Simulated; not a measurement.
**LiNH₃+ (SMILES [Li][NH3+]): one structure at several levels**

How do the functionals fare away from a minimum? The structure is a structure displaced at random from a GFN2-xTB minimum.

The runs use an electronic-structure code, Gaussian basis; single points in def2-TZVPP.

Correlated methods freeze the cores. The outer core shell of Li, Na, Mg and K is correlated. B3LYP uses VWN-RPA correlation.

## (1) The starting structure

SMILES `[Li][NH3+]`, 5 atoms, charge 1, spin multiplicity 1.

Atoms are counted from 1 here; the program's logs count them from 0.

Bond lengths: Li1–N2 1.969 Å, N2–H3 1.038 Å, N2–H4 0.996 Å, N2–H5 1.021 Å. Angles: Li1–N2–H3 112.6°, Li1–N2–H4 115.7°, Li1–N2–H5 114.5°, H3–N2–H4 104.7°, H3–N2–H5 103.8°, H4–N2–H5 104.3°.

Coordinates:

```xyz
5
H3LiN
Li   -1.5201   -0.9262    0.3864
N     0.1225    0.0705   -0.0464
H     0.8609   -0.0441    0.6743
H     0.5653   -0.1778   -0.9034
H    -0.0011    1.0825   -0.1093
```

## (2) CCSD(T)/def2-TZVPP

run/in.yaml

```yaml
crystal:
  periodic: [false, false, false]
  atoms:
    - {symbol: Li, position_ang: [-1.520100, -0.926200, 0.386400]}
    - {symbol: N, position_ang: [0.122500, 0.070500, -0.046400]}
    - {symbol: H, position_ang: [0.860900, -0.044100, 0.674300]}
    - {symbol: H, position_ang: [0.565300, -0.177800, -0.903400]}
    - {symbol: H, position_ang: [-0.001100, 1.082500, -0.109300]}
basis:
  gaussian: {orbitals: def2-TZVPP}
total_charge: 1
correlation: {method: ccsd_t}
output: {forces: true}
```

The command line of these runs was not kept.

Output, shortened:

```text
Functional definition: HF
  name "HF"
  cite "Fock, Z. Phys. 61, 126 (1930) doi:10.1007/BF01340294"
  parent pbe
[...]
562 factors; integrals over basis functions are off by at most 1.1e-3 eV
[...]
mean field -1728.48633796 eV, -63.5207013098 hartree, gradient 1.6e-6 eV, S^2 0.000000; 0 other end points of the search recorded, 0 dependent functions left out
1 core orbitals not correlated: weight in the atoms' cores, before any rotation towards them, 1.000 or more for the frozen orbitals, at most 0.000 for the correlated occupied ones
reference -1728.48633796 eV, -63.5207013098 hartree; 5, 5 occupied and 86, 86 virtual orbitals, 562 factors
second order -7.19052629 eV of doubles, -0.00000000 eV of singles
cycle   1  -7.48562781 eV  change   -3.0e-1 eV  update   3.9e-2
[...]
cycle   8  -7.64900595 eV  change    4.6e-6 eV  update   6.9e-6
perturbative correction -0.20337616 eV, -0.0074739360 hartree
[...]
Total energy: -1736.33872007 eV, -63.8092710299 hartree
Atom 0 at    -1.520100    -0.926200     0.386400 Å, force    -0.017132    -0.005916    -0.016874 eV/Å
Atom 1 at     0.122500     0.070500    -0.046400 Å, force     0.162089     0.380100     1.419233 eV/Å
Atom 2 at     0.860900    -0.044100     0.674300 Å, force    -0.547228     0.064651    -0.568236 eV/Å
Atom 3 at     0.565300    -0.177800    -0.903400 Å, force     0.435263    -0.306093    -0.854478 eV/Å
Atom 4 at    -0.001100     1.082500    -0.109300 Å, force    -0.032991    -0.132741     0.020355 eV/Å
Dipole moment:    -0.804814    -0.488127     0.224902 e Å
```

Wall time 2.8 s (4 threads, shared host); peak memory 0.44 GiB.

## (3) PBE0-D4/def2-TZVPP

Changes to run/in.yaml since step 2:

```diff
@@ -11,3 +11,3 @@
 total_charge: 1
-correlation: {method: ccsd_t}
-output: {forces: true}
+hamiltonian: {xc: pbe0, dispersion: d4}
+output: {forces: true, orbitals: {seedname: orbitals}}
```

Output, shortened:

```text
Functional definition: PBE0
  name "PBE0"
  cite "Adamo & Barone, J. Chem. Phys. 110, 6158 (1999) doi:10.1063/1.478522"
  cite "Perdew, Burke & Ernzerhof, Phys. Rev. Lett. 77, 3865 (1996) doi:10.1103/PhysRevLett.77.3865"
[... 1 set-up line as earlier in the session ...]
[...]
477 factors; their error is unknown
[...]
mean field -1737.27000746 eV, -63.8434952102 hartree, gradient 3.1e-5 eV, S^2 0.000000; 0 other end points of the search recorded, 0 dependent functions left out
[...]
reference -1737.27002940 eV, -63.8434960164 hartree; 6, 6 occupied and 86, 86 virtual orbitals, 477 factors
Total energy: -1737.28878731 eV, -63.8441853570 hartree
Atom 0 at    -1.520100    -0.926200     0.386400 Å, force     0.060680     0.041254    -0.037979 eV/Å
Atom 1 at     0.122500     0.070500    -0.046400 Å, force     0.166915     0.383459     1.434957 eV/Å
Atom 2 at     0.860900    -0.044100     0.674300 Å, force    -0.578825     0.049804    -0.568881 eV/Å
Atom 3 at     0.565300    -0.177800    -0.903400 Å, force     0.409585    -0.322323    -0.852606 eV/Å
Atom 4 at    -0.001100     1.082500    -0.109300 Å, force    -0.058355    -0.152194     0.024509 eV/Å
Dipole moment:    -0.789115    -0.478504     0.221534 e Å
```

Wall time 0.4 s (4 threads, shared host); peak memory 0.12 GiB.

## (4) wB97M-V/def2-TZVPP

Changes to run/in.yaml since step 3:

```diff
@@ -11,3 +11,3 @@
 total_charge: 1
-hamiltonian: {xc: pbe0, dispersion: d4}
-output: {forces: true, orbitals: {seedname: orbitals}}
+hamiltonian: {xc: {name: wB97M-V}}
+output: {forces: true}
```

The log in run was not kept; the run's report gives a total energy of -1738.587051 eV.

It took 1.3 s on 4 threads, shared host; peak memory 0.17 GiB.

## (5) r2SCAN-D4/def2-TZVPP

Changes to run/in.yaml since step 4:

```diff
@@ -11,3 +11,3 @@
 total_charge: 1
-hamiltonian: {xc: {name: wB97M-V}}
+hamiltonian: {xc: r2scan, dispersion: d4}
 output: {forces: true}
```

The log in run was not kept; the run's report gives a total energy of -1738.594676 eV.

It took 0.8 s on 4 threads, shared host; peak memory 0.12 GiB.

## (6) PBE-D4/def2-TZVPP

Changes to run/in.yaml since step 5:

```diff
@@ -11,3 +11,3 @@
 total_charge: 1
-hamiltonian: {xc: r2scan, dispersion: d4}
+hamiltonian: {xc: pbe, dispersion: d4}
 output: {forces: true}
```

The log in run was not kept; the run's report gives a total energy of -1736.990200 eV.

Run time: 0.4 s. Hardware: 4 threads, shared host; peak memory 0.11 GiB.

## (7) B3LYP-D4/def2-TZVPP

Changes to run/in.yaml since step 6:

```diff
@@ -11,3 +11,3 @@
 total_charge: 1
-hamiltonian: {xc: pbe, dispersion: d4}
+hamiltonian: {xc: {name: B3LYP}, dispersion: d4}
 output: {forces: true}
```

The log in run was not kept; the run's report gives a total energy of -1739.931765 eV.

Wall time 0.45 s (4 threads, shared host); peak memory 0.11 GiB.

## (8) revPBE-D4/def2-TZVPP

Changes to run/in.yaml since step 7:

```diff
@@ -11,3 +11,3 @@
 total_charge: 1
-hamiltonian: {xc: {name: B3LYP}, dispersion: d4}
+hamiltonian: {xc: {name: revPBE}, dispersion: d4}
 output: {forces: true}
```

The log in run was not kept; the run's report gives a total energy of -1739.205469 eV.

It took 0.4 s on 4 threads, shared host; peak memory 0.11 GiB.

## (9) Comparison

| method | RMS force component (eV/Å) | RMS error against CCSD(T) (eV/Å) | angle to CCSD(T) forces (°) |
| --- | --- | --- | --- |
| CCSD(T) | 0.506 | reference | reference |
| PBE0-D4 | 0.512 | 0.029 | 3.2 |
| wB97M-V | 0.508 | 0.028 | 3.2 |
| r2SCAN-D4 | 0.503 | 0.011 | 1.1 |
| PBE-D4 | 0.540 | 0.188 | 20.4 |
| B3LYP-D4 | 0.504 | 0.033 | 3.7 |
| revPBE-D4 | 0.541 | 0.191 | 20.7 |

Energy less the free neutral atoms in their ground states at the same level (atoms from separate runs):

Differences are taken before rounding.

| method | rung | energy less atoms (eV) | from CCSD(T) (eV) |
| --- | --- | --- | --- |
| PBE-D4 | GGA | -9.260 | -0.393 |
| revPBE-D4 | GGA | -8.923 | -0.056 |
| r2SCAN-D4 | meta-GGA | -9.030 | -0.163 |
| PBE0-D4 | hybrid | -8.985 | -0.119 |
| B3LYP-D4 | hybrid | -9.200 | -0.333 |
| wB97M-V | range-separated hybrid | -9.385 | -0.518 |
| Hartree-Fock | wavefunction | -5.057 | +3.810 |
| MP2 | wavefunction | -8.825 | +0.042 |
| CCSD | wavefunction | -8.725 | +0.141 |
| CCSD(T) | wavefunction | -8.867 | 0 |

Cost and force error (times from a shared host):

| method | time | RMS force error (eV/Å) |
| --- | --- | --- |
| CCSD(T) | 2.8 s | 0 |
| PBE0-D4 | 0.4 s | 0.029 |
| wB97M-V | 1.3 s | 0.028 |
| r2SCAN-D4 | 0.8 s | 0.011 |
| PBE-D4 | 0.4 s | 0.188 |
| B3LYP-D4 | 0.45 s | 0.033 |
| revPBE-D4 | 0.4 s | 0.191 |

## (10) What came out

| quantity | value |
| --- | --- |
| energy less free atoms, CCSD(T)/def2-TZVPP | -8.867 eV |
| RMS force component | 0.503 to 0.541 eV/Å over the methods |
| RMS force error | PBE0-D4 0.029, wB97M-V 0.028, r2SCAN-D4 0.011, PBE-D4 0.188, B3LYP-D4 0.033, revPBE-D4 0.191 eV/Å |
| HOMO and LUMO, PBE0-D4 | -15.25 and -5.38 eV |
| T1 diagnostic | 0.006 |

In words: Against CCSD(T) the functionals' energies less atoms differ by -0.518 to -0.056 eV, PBE-D4 by -0.393 eV. CCSD(T) in triple zeta still lacks some correlation energy of the bonds, so part of these gaps is its own basis error and they don't rank the functionals. On forces the order runs from r2SCAN-D4 to revPBE-D4. Frozen-core CCSD(T) forces in triple zeta carry basis errors of their own, and this is one geometry, so small gaps rank nothing.
